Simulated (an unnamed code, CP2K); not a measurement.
C3H7F (1-fluoropropane): methods side by side

The species is C3H7F (11 atoms), meant as a singlet with charge 0. As SMILES, `CCCF`. The shape is that of a PBE0-D4/def2-TZVP optimisation. This is one conformer, not always the lowest.

Each level gives the atomisation enthalpy at 298 K (kJ/mol). The values are calculated. The thermal term (zero-point and 298 K enthalpy, harmonic and unscaled) is that of IPEA1-xTB; the spin-orbit lowering of the free atoms at 298 K, 1.3 kJ/mol by their spectra, is taken off.

**What was measured.** CRC Handbook of Chemistry and Physics gives the atomisation enthalpy at 298 K of the gas as 4042 kJ/mol.

```csv
level,kind,program,value (kJ/mol),computed − measured,CPU time (all runs)
SVWN5/6-31G* (spherical functions),LDA,unnamed code,4631,+589,4 s
BLYP/6-31G* (spherical functions),GGA,unnamed code,3996,-46,6.6 s
r2SCAN/6-31G* (spherical functions),meta-GGA,unnamed code,4020,-22,13 s
B3LYP/6-31G* (spherical functions),global hybrid,unnamed code,4013,-29,7.1 s
r2SCAN0/6-31G* (spherical functions),hybrid meta-GGA,unnamed code,3973,-69,14 s
CAM-B3LYP/6-31G* (spherical functions),range-separated hybrid,unnamed code,4052,+10,8.1 s
HSE06/6-31G* (spherical functions),range-separated hybrid,unnamed code,4042,0,8.1 s
wB97X/6-31G* (spherical functions),range-separated hybrid,unnamed code,4031,-11,27 s
```

Nearest: HSE06/6-31G* (spherical functions) (0 kJ/mol); farthest: SVWN5/6-31G* (spherical functions) (+589 kJ/mol). Computed less measured by kind, in kJ/mol (6-31G* rows): LDA +589; GGA -46; meta-GGA -22; global hybrid -69 to -29; range-separated hybrid -11 to +10. Times are those of the runs behind each value, whatever else they computed, on shared processors of several kinds: orders of magnitude only.

Hardware for the timed runs behind this: one thread of Arm Neoverse V1. The hosts were shared, and the unnamed code was a development build.
